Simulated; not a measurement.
**C₂H₃Cl: Born-Oppenheimer dynamics**

Aim: follow C₂H₃Cl for 20 steps at constant energy (1000 K) and see how far bonds stretch and how energy moves between motion and potential.

Computed with an electronic-structure code, Gaussian basis. Level: PBE/6-31G* with D3(BJ) with three-body dispersion.

## (1) Structure used throughout

An earlier PBE0-D4 in a triple-zeta def2 set relaxation fixed the geometry.

6 atoms, charge 0, spin multiplicity 1.

Atoms are counted from 1 here; the program's logs count them from 0.

Bond lengths: C1–C2 1.320 Å, C1–H4 1.083 Å, C1–H5 1.083 Å, C2–Cl3 1.721 Å, C2–H6 1.083 Å. Angles: C2–C1–H4 122.2°, C2–C1–H5 119.4°, H4–C1–H5 118.4°, C1–C2–Cl3 123.5°, C1–C2–H6 123.6°, Cl3–C2–H6 112.9°.

## (2) The run

in.yaml reads:

```yaml
crystal:
  periodic: [false, false, false]
  atoms:
    - {symbol: C, position_ang: [-0.455118, 0.191238, -0.546725]}
    - {symbol: C, position_ang: [0.385624, -0.022196, 0.447963]}
    - {symbol: Cl, position_ang: [0.904852, -1.590036, 0.931928]}
    - {symbol: H, position_ang: [-0.876596, -0.618495, -1.128597]}
    - {symbol: H, position_ang: [-0.738037, 1.206707, -0.795823]}
    - {symbol: H, position_ang: [0.821177, 0.768781, 1.045054]}
basis:
  gaussian: {orbitals: "6-31G*"}
hamiltonian: {xc: {name: PBE}, dispersion: d3bjatm}
md: {timestep: 2 fs, n_steps: 20, ensemble: nve, temperature: 1000, initial_velocities: maxwell_boltzmann, seed: 323}
```

Command:

```
dft run in.yaml --threads 4 --pin off --events-out ev --progress --plain --max-ram 10444MiB
```

The log of the run (excerpt; [...] marks lines left out):

```text
Functional definition: PBE
  name "PBE"
  cite "Perdew, Burke & Ernzerhof, Phys. Rev. Lett. 77, 3865 (1996) doi:10.1103/PhysRevLett.77.3865"
  parent pbe
[...]
689 factors; their error is unknown
[...]
mean field -14636.22347062 eV, -537.8712917565 hartree, gradient 6.0e-6 eV, S^2 0.000000; 0 other end points of the search recorded, 0 dependent functions left out
[...]
reference -14636.22348979 eV, -537.8712924613 hartree; 16, 16 occupied and 39, 39 virtual orbitals, 689 factors
md step     0: t =     0.00 fs  T =  1000.0 K  F+E_penalty+E_count = -14636.32293999 eV  E_kin = 0.517040 eV  conserved = -14635.80589999 eV  (26 SCF iters)
[...]
md step     5: t =    10.00 fs  T =   455.1 K  F+E_penalty+E_count = -14636.01790094 eV  E_kin = 0.235329 eV  conserved = -14635.78257199 eV  (30 SCF iters, 3 dispersion substeps)
[...]
md step    10: t =    20.00 fs  T =   701.6 K  F+E_penalty+E_count = -14636.14652074 eV  E_kin = 0.362761 eV  conserved = -14635.78375947 eV  (28 SCF iters, 3 dispersion substeps)
[...]
md step    15: t =    30.00 fs  T =   551.9 K  F+E_penalty+E_count = -14636.06110730 eV  E_kin = 0.285370 eV  conserved = -14635.77573709 eV  (28 SCF iters, 3 dispersion substeps)
[...]
md step    19: t =    38.00 fs  T =   708.9 K  F+E_penalty+E_count = -14636.13871158 eV  E_kin = 0.366540 eV  conserved = -14635.77217180 eV  (28 SCF iters, 3 dispersion substeps)
[...]
md step    20: t =    40.00 fs  T =   665.5 K  F+E_penalty+E_count = -14636.13061331 eV  E_kin = 0.344077 eV  conserved = -14635.78653657 eV  (44 SCF iters, 3 dispersion substeps)
Total energy: -14636.13063284 eV, -537.8678800310 hartree
Atom 0 at    -0.462087     0.178134    -0.560186 Å, force     0.053786     1.919000     0.288568 eV/Å
Atom 1 at     0.375460    -0.029873     0.464823 Å, force    -0.657294    -0.607938    -1.481959 eV/Å
Atom 2 at     0.910187    -1.590938     0.937430 Å, force     0.347267    -0.532156     0.360628 eV/Å
Atom 3 at    -0.934034    -0.417212    -1.314415 Å, force    -0.181674    -1.230926    -0.010083 eV/Å
Atom 4 at    -0.704864     1.242515    -0.710132 Å, force     0.123101    -0.013292    -0.034285 eV/Å
Atom 5 at     0.861954     0.811030     0.911171 Å, force     0.314814     0.465312     0.877131 eV/Å
Dipole moment:    -0.080291     0.270809    -0.124551 e Å
```

Wall time 5.5 s (4 threads of Intel Xeon Platinum 8488C, shared host).

## (3) The trajectory

Step by step, with energies from the first frame:

| time (fs) | T (K) | potential (meV) | conserved (meV) | C2–H6 (Å) |
| --- | --- | --- | --- | --- |
| 0.0 | 1000 | 0.0 | 0.00 | 1.083 |
| 2.0 | 701 | 208.5 | 53.99 | 1.028 |
| 4.0 | 489 | 296.2 | 32.14 | 1.085 |
| 6.0 | 336 | 385.0 | 41.43 | 1.146 |
| 8.0 | 357 | 376.0 | 43.32 | 1.135 |
| 10.0 | 455 | 305.0 | 23.33 | 1.072 |
| 12.0 | 419 | 348.6 | 48.10 | 1.048 |
| 14.0 | 509 | 285.9 | 32.33 | 1.109 |
| 16.0 | 553 | 271.2 | 39.94 | 1.159 |
| 18.0 | 659 | 215.5 | 39.10 | 1.141 |
| 20.0 | 702 | 176.4 | 22.14 | 1.071 |
| 22.0 | 530 | 289.7 | 46.95 | 1.041 |
| 24.0 | 437 | 327.2 | 36.10 | 1.100 |
| 26.0 | 383 | 364.9 | 45.87 | 1.148 |
| 28.0 | 520 | 284.1 | 35.91 | 1.126 |
| 30.0 | 552 | 261.8 | 30.16 | 1.060 |
| 32.0 | 505 | 303.1 | 47.13 | 1.048 |
| 34.0 | 594 | 240.6 | 30.74 | 1.117 |
| 36.0 | 572 | 266.3 | 45.22 | 1.165 |
| 38.0 | 709 | 184.2 | 33.73 | 1.142 |
| 40.0 | 665 | 192.3 | 19.36 | 1.069 |

Positions (Å) and forces (eV/Å) at 40.0 fs:

```xyz
6

C    -0.462    0.178   -0.560    0.054    1.919    0.289
C     0.375   -0.030    0.465   -0.657   -0.608   -1.482
Cl    0.910   -1.591    0.937    0.347   -0.532    0.361
H    -0.934   -0.417   -1.314   -0.182   -1.231   -0.010
H    -0.705    1.243   -0.710    0.123   -0.013   -0.034
H     0.862    0.811    0.911    0.315    0.465    0.877
```

## (4) Outcome

| quantity | value |
| --- | --- |
| length | 20 steps of 2.0 fs |
| temperature, first and last frame | 1000, 665 K |
| temperature, second half | mean 561 K, from 383 to 709 K |
| swing of the potential | 385 meV |
| largest change of the conserved energy | 53.99 meV |
| range of C2–H6 | 1.028 to 1.165 Å |

In words: The temperature starts at 1000 K and ranges from 336 to 1000 K; in so small a system it swings widely. The conserved energy moves by 53.99 meV, 14.0 % of the potential's swing: the step is long for the fastest motion. C2–H6 swings most, by 0.14 Å; no bond breaks. A run of 40 fs gives no averages.
